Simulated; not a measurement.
# SiH5 (doublet): correlated methods under varied settings at distance Si1–H5 along a hydrogen transfer = 2.115 Å

Aim: run SiH5 (doublet) at one geometry under a spread of methods and options, and see what each costs and gives.

The runs use an electronic-structure code, Gaussian basis; the settings change from run to run.

10 further runs of the same task are left out: 5 that didn't finish, 5 set aside as unsound or not needed.

## 1. The system

The geometry derives from fragments relaxed apart (PBE0/def2-TZVP) and kept rigid, so it is no stationary point. A hydrogen atom is moved between rigid fragments.

6 atoms, charge 0, spin multiplicity 2.

Atoms are counted from 1 here; the program's logs count them from 0.

Bond lengths: Si1–H2 1.485 Å, Si1–H3 1.485 Å, Si1–H4 1.485 Å, H5–H6 0.745 Å. Angles: H2–Si1–H3 109.5°, H2–Si1–H4 109.5°, H3–Si1–H4 109.5°.

## 2. CCSD on ROHF/6-31++G**

File in.yaml:

```yaml
crystal:
  periodic: [false, false, false]
  atoms:
    - {symbol: Si, position_ang: [-0.106206, 0.000000, 0.000000]}
    - {symbol: H, position_ang: [-0.601078, 1.399708, 0.000000]}
    - {symbol: H, position_ang: [-0.601078, -0.699854, 1.212183]}
    - {symbol: H, position_ang: [-0.601078, -0.699854, -1.212183]}
    - {symbol: H, position_ang: [2.008794, 0.000000, 0.000000]}
    - {symbol: H, position_ang: [2.753794, 0.000000, 0.000000]}
basis:
  gaussian: {orbitals: "6-31++G**", fitting: {mean_field: def2-universal-jkfit}}
magnetization: {spin_polarized: false, initial_magnetization: 1}
correlation: {method: ccsd, electrons: outside_noble_gas}
accuracy: high
```

Started as:

```bash
$ dft run in.yaml --threads 1 --pin off --events-out ev --progress --plain --max-ram 2393MiB
```

The log of the run, shortened:

```text
Functional definition: HF
  name "HF"
  cite "Fock, Z. Phys. 61, 126 (1930) doi:10.1007/BF01340294"
  parent pbe
[...]
218 factors; integrals over basis functions are off by at most 3.5e-1 eV
[...]
mean field -7938.13957483 eV, -291.7212487108 hartree, gradient 2.4e-8 eV, S^2 0.750000; 0 other end points of the search recorded, 0 dependent functions left out
[...]
5 core orbitals not correlated: weight in the atoms' cores, before any rotation towards them, 1.000 or more for the frozen orbitals, at most 0.000 for the correlated occupied ones
reference -7938.13957483 eV, -291.7212487108 hartree; 5, 4 occupied and 43, 44 virtual orbitals, 218 factors
second order -3.23261529 eV of doubles, -0.03917585 eV of singles
cycle   1  -3.87838056 eV  change   -6.1e-1 eV  update   5.6e-2
[...]
cycle  21  -4.11684453 eV  change   1.4e-10 eV  update  4.6e-10
Total energy: -7942.25641936 eV, -291.8725399569 hartree
```

It took 0.93 s on 1 thread of Arm Neoverse V1, shared host.

From the report: correlation -4.1168 eV; T1 0.017; largest double amplitude 0.03.

## 3. NEVPT2(5,7)/6-31G

Changes to in.yaml since step 2:

```diff
@@ -10,5 +10,5 @@
 basis:
-  gaussian: {orbitals: "6-31++G**", fitting: {mean_field: def2-universal-jkfit}}
+  gaussian: {orbitals: 6-31G}
 magnetization: {spin_polarized: false, initial_magnetization: 1}
-correlation: {method: ccsd, electrons: outside_noble_gas}
-accuracy: high
+correlation: {method: sc_nevpt2, electrons: outside_noble_gas, active_space: {window: {electrons: 5, orbitals: 7}, states: [{multiplicity: 2, weights: [1, 1]}]}}
+scf: {lower_state_search: off}
```

Launched as before.

The log of the run, shortened:

```text
Functional definition: HF
  name "HF"
  cite "Fock, Z. Phys. 61, 126 (1930) doi:10.1007/BF01340294"
  parent pbe
[...]
503 factors; integrals over basis functions are off by at most 8.8e-8 eV
[...]
mean field -7936.79341000 eV, -291.6717780659 hartree, gradient 8.8e-6 eV, S^2 0.750000; 0 other end points of the search recorded, 0 dependent functions left out
reference -7936.79341000 eV, -291.6717780659 hartree; 10, 9 occupied and 13, 14 virtual orbitals, 503 factors
state -7937.72514345 eV, -291.7060186384 hartree
state -7931.89502791 eV, -291.4917658441 hartree
state -7937.72514345 eV, -291.7060186384 hartree; corrected -7938.92733730 eV, -291.7501984476 hartree
state -7931.89502791 eV, -291.4917658441 hartree; corrected -7933.09928795 eV, -291.5360215844 hartree
Total energy: -7936.01331263 eV, -291.6431100160 hartree
Checks for a lower state left out: stability, starts, cluster_reference, orbital_swaps, neighbouring_geometries, increment
```

It took 2 s on 1 thread of Arm Neoverse V1, shared host.

From the report: 735 determinants; active occupations (of the averaged states) 1.96, 1.48, 1.48, 0.04, 0.03, 0.01, 0.01.

## 4. BCCD/6-31G

Changes to in.yaml since step 3:

```diff
@@ -11,4 +11,4 @@
   gaussian: {orbitals: 6-31G}
-magnetization: {spin_polarized: false, initial_magnetization: 1}
-correlation: {method: sc_nevpt2, electrons: outside_noble_gas, active_space: {window: {electrons: 5, orbitals: 7}, states: [{multiplicity: 2, weights: [1, 1]}]}}
-scf: {lower_state_search: off}
+magnetization: {spin_polarized: true, initial_magnetization: 1}
+hamiltonian: {xc: {name: PBE}}
+correlation: {method: bccd, electrons: outside_noble_gas, diis_vectors: 1}
```

Launched as before.

The log of the run, shortened:

```text
Functional definition: PBE
  name "PBE"
  cite "Perdew, Burke & Ernzerhof, Phys. Rev. Lett. 77, 3865 (1996) doi:10.1103/PhysRevLett.77.3865"
  parent pbe
[...]
300 factors; integrals over basis functions are off by at most 9.2e-4 eV
[...]
mean field -7950.58310799 eV, -292.1785401198 hartree, gradient 9.3e-6 eV, S^2 0.752386; 0 other end points of the search recorded, 0 dependent functions left out
5 core orbitals not correlated: weight in the atoms' cores, before any rotation towards them, 1.000 or more for the frozen orbitals, at most 0.000 for the correlated occupied ones
reference -7936.56816238 eV, -291.6635003685 hartree; 5, 4 occupied and 13, 14 virtual orbitals, 300 factors
second order -1.91959032 eV of doubles, -0.16478134 eV of singles
cycle   1  -2.55825288 eV  change   -4.8e-1 eV  update   5.3e-2
[...]
cycle  11  -2.78181911 eV  change    2.9e-8 eV  update   9.6e-6
Total energy: -7939.34998149 eV, -291.7657303351 hartree
```

It took 0.9 s on 1 thread of Arm Neoverse V1, shared host.

From the report: ⟨S²⟩ of the determinant 0.752 (pure doublet: 0.75); correlation -2.7818 eV; largest double amplitude 0.04.

## 5. BCCD on ROHF/def2-mTZVP

Changes to in.yaml since step 4:

```diff
@@ -10,5 +10,4 @@
 basis:
-  gaussian: {orbitals: 6-31G}
-magnetization: {spin_polarized: true, initial_magnetization: 1}
-hamiltonian: {xc: {name: PBE}}
-correlation: {method: bccd, electrons: outside_noble_gas, diis_vectors: 1}
+  gaussian: {orbitals: def2-mTZVP}
+magnetization: {spin_polarized: false, initial_magnetization: 1}
+correlation: {method: bccd, electrons: valence}
```

Launched as before.

The log of the run, shortened:

```text
Functional definition: HF
  name "HF"
  cite "Fock, Z. Phys. 61, 126 (1930) doi:10.1007/BF01340294"
  parent pbe
[...]
366 factors; integrals over basis functions are off by at most 1.3e-3 eV
[...]
mean field -7938.36008972 eV, -291.7293524835 hartree, gradient 2.0e-6 eV, S^2 0.750000; 0 other end points of the search recorded, 0 dependent functions left out
5 core orbitals not correlated: weight in the atoms' cores, before any rotation towards them, 1.000 or more for the frozen orbitals, at most 0.000 for the correlated occupied ones
reference -7938.36008972 eV, -291.7293524835 hartree; 5, 4 occupied and 27, 28 virtual orbitals, 366 factors
second order -2.45146210 eV of doubles, -0.03820036 eV of singles
cycle   1  -3.03929531 eV  change   -5.5e-1 eV  update   6.1e-2
[...]
cycle  10  -3.29055530 eV  change   -1.6e-6 eV  update   2.6e-6
Total energy: -7941.65064502 eV, -291.8502781603 hartree
```

It took 0.72 s on 1 thread of Arm Neoverse V1, shared host.

From the report: correlation -3.2906 eV; largest double amplitude 0.04.

## 6. CCSD/cc-pVDZ

Changes to in.yaml since step 5:

```diff
@@ -10,4 +10,6 @@
 basis:
-  gaussian: {orbitals: def2-mTZVP}
-magnetization: {spin_polarized: false, initial_magnetization: 1}
-correlation: {method: bccd, electrons: valence}
+  gaussian: {orbitals: cc-pVDZ}
+magnetization: {spin_polarized: true, initial_magnetization: 1}
+hamiltonian: {xc: {name: B3LYP}}
+correlation: {method: ccsd, electrons: outside_noble_gas}
+accuracy: high
```

Same command.

The log of the run, shortened:

```text
Functional definition: B3LYP
  name "B3LYP"
  cite "Stephens, Devlin, Chabalowski & Frisch, J. Phys. Chem. 98, 11623 (1994) doi:10.1021/j100096a001"
  cite "Becke, Phys. Rev. A 38, 3098 (1988) doi:10.1103/PhysRevA.38.3098"
  cite "Lee, Yang & Parr, Phys. Rev. B 37, 785 (1988) doi:10.1103/PhysRevB.37.785"
  cite "Vosko, Wilk & Nusair, Can. J. Phys. 58, 1200 (1980) doi:10.1139/p80-159"
[...]
922 factors; integrals over basis functions are off by at most 4.0e-9 eV
[...]
mean field -7956.92560408 eV, -292.4116225522 hartree, gradient 1.1e-8 eV, S^2 0.752950; 0 other end points of the search recorded, 0 dependent functions left out
5 core orbitals not correlated: weight in the atoms' cores, before any rotation towards them, 1.000 or more for the frozen orbitals, at most 0.000 for the correlated occupied ones
reference -7938.24413180 eV, -291.7250911086 hartree; 5, 4 occupied and 33, 34 virtual orbitals, 922 factors
second order -3.55039159 eV of doubles, -0.13057778 eV of singles
cycle   1  -4.31733062 eV  change   -6.4e-1 eV  update   5.3e-2
[...]
cycle  20  -4.54073773 eV  change  -1.2e-10 eV  update  5.3e-10
Total energy: -7942.78486953 eV, -291.8919601422 hartree
```

Run time: 5 s. Hardware: 1 thread of Arm Neoverse V1, shared host.

From the report: ⟨S²⟩ of the determinant 0.753 (pure doublet: 0.75); correlation -4.5407 eV; T1 0.015; largest double amplitude 0.03. The orbitals are Kohn-Sham ones, so correlation energy and T1 don't compare with those on Hartree-Fock orbitals.

## 7. MRCISD+Q(relaxed)(1,5)/6-31G

Changes to in.yaml since step 6:

```diff
@@ -10,6 +10,4 @@
 basis:
-  gaussian: {orbitals: cc-pVDZ}
-magnetization: {spin_polarized: true, initial_magnetization: 1}
-hamiltonian: {xc: {name: B3LYP}}
-correlation: {method: ccsd, electrons: outside_noble_gas}
-accuracy: high
+  gaussian: {orbitals: 6-31G}
+magnetization: {spin_polarized: false, initial_magnetization: 1}
+correlation: {method: fic_mrcisd_q_relaxed, electrons: all, active_space: {window: {electrons: 1, orbitals: 5}}}
```

Launched as before.

The log of the run, shortened:

```text
Functional definition: HF
  name "HF"
  cite "Fock, Z. Phys. 61, 126 (1930) doi:10.1007/BF01340294"
  parent pbe
[...]
300 factors; integrals over basis functions are off by at most 9.2e-4 eV
[...]
mean field -7936.79331866 eV, -291.6717747091 hartree, gradient 8.5e-6 eV, S^2 0.750000; 0 other end points of the search recorded, 0 dependent functions left out
reference -7936.79331866 eV, -291.6717747091 hartree; 10, 9 occupied and 13, 14 virtual orbitals, 300 factors
state -7936.79331866 eV, -291.6717747091 hartree
contracted CI cycle   1: correlation 0.00000000 eV, 0.0000000000 hartree, residual 1.20e1 eV
contracted CI cycle   2: correlation -2.49295594 eV, -0.0916144412 hartree, residual 2.43e0 eV
contracted CI cycle   3: correlation -2.58412231 eV, -0.0949647432 hartree, residual 7.14e-1 eV
contracted CI cycle   4: correlation -2.59019024 eV, -0.0951877355 hartree, residual 1.22e-1 eV
contracted CI cycle   5: correlation -2.59051258 eV, -0.0951995814 hartree, residual 3.30e-2 eV
contracted CI cycle   6: correlation -2.59053880 eV, -0.0952005449 hartree, residual 1.13e-2 eV
contracted CI cycle   7: correlation -2.59054091 eV, -0.0952006224 hartree, residual 2.77e-3 eV
contracted CI cycle   8: correlation -2.59054106 eV, -0.0952006280 hartree, residual 8.42e-4 eV
state -7936.79331866 eV, -291.6717747091 hartree; corrected -7939.54995090 eV, -291.7730790754 hartree
WARN: 4 active orbitals are nearly empty or full. The corrections depend on them more than the energy does, and are more stable in an active space without them
Total energy: -7939.54995090 eV, -291.7730790754 hartree
```

It took 0.84 s on 1 thread of Arm Neoverse V1, shared host.

From the report: 4 determinants; active occupations 1.00, 0.00, 0.00, 0.00, 0.00. The report marks this result as in doubt.

## 8. CCSDT(Q) on UHF/6-31G

Changes to in.yaml since step 7:

```diff
@@ -11,3 +11,5 @@
   gaussian: {orbitals: 6-31G}
-magnetization: {spin_polarized: false, initial_magnetization: 1}
-correlation: {method: fic_mrcisd_q_relaxed, electrons: all, active_space: {window: {electrons: 1, orbitals: 5}}}
+magnetization: {spin_polarized: true, initial_magnetization: 1}
+correlation: {method: ccsdt_q, electrons: all, diis_vectors: 1}
+accuracy: high
+scf: {lower_state_search: off}
```

The command is unchanged.

The log of the run:

```text
Functional definition: HF
  name "HF"
  cite "Fock, Z. Phys. 61, 126 (1930) doi:10.1007/BF01340294"
  parent pbe
  exchange = exact_x
  correlation = 0
these checks for a lower state are left out or cut short: stability, starts, cluster_reference, orbital_swaps, neighbouring_geometries, increment
530 factors; integrals over basis functions are off by at most 4.9e-9 eV
mean field evaluation 1: about -7936.3008 eV, gradient 6.4e0 eV
mean field evaluation 2: about -7936.3022 eV, gradient 6.4e0 eV
mean field evaluation 4: about -7936.8440 eV, gradient 5.8e-1 eV
mean field evaluation 8: about -7936.8529 eV, gradient 6.0e-3 eV
mean field -7936.85285486 eV, -291.6739626241 hartree, gradient 3.3e-8 eV, S^2 0.760714; 0 other end points of the search recorded, 0 dependent functions left out
reference -7936.85285486 eV, -291.6739626241 hartree; 10, 9 occupied and 13, 14 virtual orbitals, 530 factors
second order -1.92440907 eV of doubles, -0.00000000 eV of singles
cycle   1  -2.40376516 eV  change   -4.8e-1 eV  update   5.7e-2
cycle   2  -2.67488079 eV  change   -2.7e-1 eV  update   2.5e-2
cycle   3  -2.68918400 eV  change   -1.4e-2 eV  update   6.6e-3
cycle   4  -2.69384687 eV  change   -4.7e-3 eV  update   3.2e-3
cycle   5  -2.69179699 eV  change    2.0e-3 eV  update   1.2e-3
cycle   6  -2.69082757 eV  change    9.7e-4 eV  update   6.3e-4
cycle   7  -2.69015917 eV  change    6.7e-4 eV  update   2.8e-4
cycle   8  -2.69007163 eV  change    8.8e-5 eV  update   1.2e-4
cycle   9  -2.68997681 eV  change    9.5e-5 eV  update   5.7e-5
cycle  10  -2.68996475 eV  change    1.2e-5 eV  update   2.9e-5
cycle  11  -2.68994096 eV  change    2.4e-5 eV  update   1.6e-5
cycle  12  -2.68993853 eV  change    2.4e-6 eV  update   9.1e-6
cycle  13  -2.68993441 eV  change    4.1e-6 eV  update   4.7e-6
cycle  14  -2.68993566 eV  change   -1.3e-6 eV  update   2.4e-6
cycle  15  -2.68993545 eV  change    2.1e-7 eV  update   1.2e-6
cycle  16  -2.68993583 eV  change   -3.8e-7 eV  update   6.4e-7
cycle  17  -2.68993583 eV  change    5.1e-9 eV  update   3.6e-7
cycle  18  -2.68993589 eV  change   -6.0e-8 eV  update   2.1e-7
cycle  19  -2.68993585 eV  change    4.0e-8 eV  update   1.2e-7
cycle  20  -2.68993584 eV  change    5.2e-9 eV  update   7.0e-8
cycle  21  -2.68993583 eV  change    8.3e-9 eV  update   4.1e-8
cycle  22  -2.68993582 eV  change    1.0e-8 eV  update   2.8e-8
cycle  23  -2.68993582 eV  change    3.2e-9 eV  update   1.8e-8
cycle  24  -2.68993582 eV  change   -4.5e-9 eV  update   1.4e-8
cycle  25  -2.68993582 eV  change   -1.0e-9 eV  update   8.1e-9
cycle  26  -2.68993582 eV  change    1.1e-9 eV  update   4.3e-9
cycle  27  -2.68993582 eV  change    1.2e-9 eV  update   1.5e-9
cycle  28  -2.68993582 eV  change   5.3e-10 eV  update  6.0e-10
perturbative correction -0.00084428 eV, -0.0000310267 hartree
Total energy: -7939.54363496 eV, -291.7728469690 hartree
Checks for a lower state left out: stability, starts, cluster_reference, orbital_swaps, neighbouring_geometries, increment
```

Wall time 15 s (1 thread of Arm Neoverse V1, shared host); peak memory 0.4 GiB.

From the report: ⟨S²⟩ of the determinant 0.761 (pure doublet: 0.75); correlation -2.6908 eV; T1 0.006; largest double amplitude 0.04.

## 9. CCSDT(Q)/6-31G*

Changes to in.yaml since step 8:

```diff
@@ -10,6 +10,6 @@
 basis:
-  gaussian: {orbitals: 6-31G}
+  gaussian: {orbitals: "6-31G*", fitting: {mean_field: def2-universal-jkfit}}
 magnetization: {spin_polarized: true, initial_magnetization: 1}
-correlation: {method: ccsdt_q, electrons: all, diis_vectors: 1}
-accuracy: high
-scf: {lower_state_search: off}
+hamiltonian: {xc: {name: PBE}}
+correlation: {method: ccsdt_q, electrons: valence}
+output: {forces: true}
```

Launched as before.

The log of the run, shortened:

```text
Functional definition: PBE
  name "PBE"
  cite "Perdew, Burke & Ernzerhof, Phys. Rev. Lett. 77, 3865 (1996) doi:10.1103/PhysRevLett.77.3865"
  parent pbe
[...]
218 factors; integrals over basis functions are off by at most 8.1e-2 eV
[...]
mean field -7951.20245249 eV, -292.2013006104 hartree, gradient 2.7e-6 eV, S^2 0.752908; 0 other end points of the search recorded, 0 dependent functions left out
5 core orbitals not correlated: weight in the atoms' cores, before any rotation towards them, 1.000 or more for the frozen orbitals, at most 0.000 for the correlated occupied ones
reference -7937.54692289 eV, -291.6994691538 hartree; 5, 4 occupied and 19, 20 virtual orbitals, 218 factors
second order -2.56955058 eV of doubles, -0.19876213 eV of singles
cycle   1  -3.26693718 eV  change   -5.0e-1 eV  update   5.6e-2
[...]
cycle  12  -3.55668558 eV  change   -3.5e-7 eV  update   8.9e-7
perturbative correction -0.00119931 eV, -0.0000440737 hartree
[...]
Total energy: -7941.10480777 eV, -291.8302190115 hartree
Atom 0 at    -0.106206     0.000000     0.000000 Å, force    -0.974567    -0.000003     0.000000 eV/Å
Atom 1 at    -0.601078     1.399708     0.000000 Å, force    -0.012409     0.224929    -0.000000 eV/Å
Atom 2 at    -0.601078    -0.699854     1.212183 Å, force    -0.012409    -0.112463     0.194790 eV/Å
Atom 3 at    -0.601078    -0.699854    -1.212183 Å, force    -0.012409    -0.112463    -0.194790 eV/Å
Atom 4 at     2.008794     0.000000     0.000000 Å, force     0.080603     0.000000    -0.000000 eV/Å
Atom 5 at     2.753794     0.000000     0.000000 Å, force     0.931191     0.000000     0.000000 eV/Å
Dipole moment:     0.063682     0.000000    -0.000000 e Å
```

Wall time 26 s (1 thread of Arm Neoverse V1, shared host); peak memory 0.32 GiB.

From the report: ⟨S²⟩ of the determinant 0.753 (pure doublet: 0.75); correlation -3.5579 eV; T1 0.019; largest double amplitude 0.04. The orbitals are Kohn-Sham ones, so correlation energy and T1 don't compare with those on Hartree-Fock orbitals.

## 10. All runs side by side

Where basis and cores are those of an earlier FCI/6-31G run (-7939.4517 eV), and the state is the same kind, the miss against it is given. † marks a result that the program doubts.

```tsv
level	correlated	functions	energy (eV)	from FCI (meV)	time
CCSD on ROHF/6-31++G**	outside noble gas	53	-7942.2564		0.93 s
NEVPT2(5,7)/6-31G (mean of several states)	outside noble gas	23	-7936.0133		2 s
BCCD/6-31G (on PBE orbitals)	outside noble gas	23	-7939.3500	101.7	0.9 s
BCCD on ROHF/def2-mTZVP	valence	37	-7941.6506		0.72 s
CCSD/cc-pVDZ (on B3LYP orbitals)	outside noble gas	43	-7942.7849		5 s
MRCISD+Q(relaxed)(1,5)/6-31G †	all	23	-7939.5500		0.84 s
CCSDT(Q) on UHF/6-31G	all	23	-7939.5436		15 s
CCSDT(Q)/6-31G* (on PBE orbitals)	valence	29	-7941.1048		26 s
```

## 11. Summary of results

| quantity | value |
| --- | --- |
| runs | 8 |
| quickest | BCCD on ROHF/def2-mTZVP, 0.72 s |
| slowest | CCSDT(Q)/6-31G* (on PBE orbitals), 26 s |

What this shows: Total energies in different bases, with other cores or another treatment of relativity can't be set against each other. CCSDT(Q)/6-31G* (on PBE orbitals) took 36 times as long as BCCD on ROHF/def2-mTZVP; the jobs differ in more than the method. Cores frozen from Kohn-Sham orbitals shift the total energy.
